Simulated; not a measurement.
**Data sheet: K2S (DFT)**

K$_{2}$S:
```
K2S
1.0
    0.00000     3.66791     3.66791
    3.66791     0.00000     3.66791
    3.66791     3.66791     0.00000
K S
2 1
Direct
  0.25000   0.25000   0.25000
  0.75000   0.75000   0.75000
  0.00000   0.00000   0.00000
```

Space group Fm-3m (No. 225), anti-fluorite; conventional cell a = 7.3358 Å, b = 7.3358 Å, c = 7.3358 Å, α = 90.00°, β = 90.00°, γ = 90.00°.

Method: PBEsol (plane waves, PAW). Geometry: relaxed at this level of theory. Other levels are named where they apply.

### Cell and energy

```
Item                                                           Value
-----------------------------------------------------  -------------
Volume per atom                                             32.90 Å³
Density                                                   1.86 g/cm³
Formation energy from the elements (no fitted shifts)  -1.08 eV/atom
```

### Electronic structure

```
Property                                                Value
----------------------------------------  -------------------
Band gap                                   2.35 eV (indirect)
Valence-band maximum                                     at X
Conduction-band minimum                                  at Γ
Smallest direct gap on the standard path              2.58 eV
Electron effective mass                   0.35 mₑ (isotropic)
HSE06 gap on the PBEsol cell                          3.39 eV
```

### Mechanics

```
Item                                                                           Value
--------------------------------------------  --------------------------------------
Bulk modulus (Birch–Murnaghan fit)                                          20.0 GPa
Pressure derivative B′                                                           4.4
Elastic constants (relaxed ions, GPa)              C11 = 36.1, C12 = 12.0, C44 = 9.0
Mechanical stability                          stable (all eigenvalues of C positive)
Hill bulk and shear moduli                                         20.1 and 10.1 GPa
Young's modulus                                                             25.9 GPa
Poisson's ratio                                                                 0.28
Debye temperature from the elastic constants                                   241 K
```

### Dielectric response

```
Quantity                                              Result
----------------------------------------  ------------------
Electronic dielectric constant ε∞ (DFPT)                3.16
Born charges (a third of the trace)       K +0.97, S -1.93 e
```

Measured values beside these (the calculation is for a static lattice, so differences also hold thermal and zero-point effects unless the basis says static lattice):

```tsv
quantity	measured	PBEsol	basis and source
a (Å)	7.391	7.336	temperature not stated; as given in Syrotyuk, Shved, Condensed Matter Physics (2015), arXiv:1510.06546
ΔH_f (eV/atom)	-1.31	-1.08	room temperature; 298 K; as given in Yubo Zhang, Daniil A. Kitchaev, Julia Yang et al., npj Computational Materials (2018), doi:10.1038/s41524-018-0065-z
```

The cell was relaxed with PBEsol under the symmetry of its start. The references are the lowest solids computed at this level, not always the standard phases.

Potentials: the later of the program's two PAW sets.
